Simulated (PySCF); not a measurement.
Diamond: Hartree–Fock at its full settings (GTH pseudopotentials, correlation-consistent Gaussian bases up to quadruple zeta, k meshes up to 4×4×4, combined by adding basis and mesh corrections) and at cheaper ones, in a cell of 2 atoms.

```json
[
 {"level and setting": "Hartree–Fock (PySCF)", "equilibrium lattice constant a (Å)": "3.557", "bulk modulus (GPa)": "493"},
 {"level and setting": "Hartree–Fock/6-31G* (2×2×2 k mesh) (PySCF)", "equilibrium lattice constant a (Å)": "3.618", "bulk modulus (GPa)": "469"},
 {"level and setting": "Hartree–Fock/GTH-SZV (2×2×2 k mesh) (PySCF)", "equilibrium lattice constant a (Å)": "3.652", "bulk modulus (GPa)": "436"},
 {"level and setting": "Hartree–Fock/STO-3G (2×2×2 k mesh) (PySCF)", "equilibrium lattice constant a (Å)": "3.633", "bulk modulus (GPa)": "529"}
]
```

Largest shifts from the full settings: lattice constant a +2.67 % (Hartree–Fock/GTH-SZV (2×2×2 k mesh)), against a difference of +0.11 % of the full result (within its own numerical uncertainty of about 0.02 Å) from the reference 3.553 Å (measured, static lattice: zero-point anharmonic expansion removed, sources range from 3.543 to 3.555; as tabulated in Mejia-Rodriguez and Trickey (2018), arXiv:1807.09216); bulk modulus -11.6 % (Hartree–Fock/GTH-SZV (2×2×2 k mesh)), against a difference of +8.4 % of the full result from the reference 455 GPa (measured, 0 K value with the zero-point phonon effect removed; as tabulated in Mejia-Rodriguez and Trickey (2018), arXiv:1807.09216).

Run with cheap settings on purpose, which may leave them unconverged: Hartree–Fock/6-31G* (2×2×2 k mesh), Hartree–Fock/GTH-SZV (2×2×2 k mesh), Hartree–Fock/STO-3G (2×2×2 k mesh).
